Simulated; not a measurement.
Q: C (graphite, P6_3/mmc) is relaxed with PBE+D3(BJ) in a plane-wave PAW code. What lattice parameters of the conventional cell result?

A: a = 2.465 Å, c = 6.755 Å.

Q: Is it a metal or does it have a gap at this level?

A: No gap at this level.

Measured, for comparison: c (Å) 6.670 [0 K or low temperature; as given in Kristian Berland, Øyvind Borck, Per Hyldgaard, Computer Physics Communications (2010), arXiv:1007.3305] against 6.755. The calculation is for a static lattice.

The PBE+D3(BJ) relaxation kept the symmetry of its start.

Potentials: the later of the program's two PAW sets.
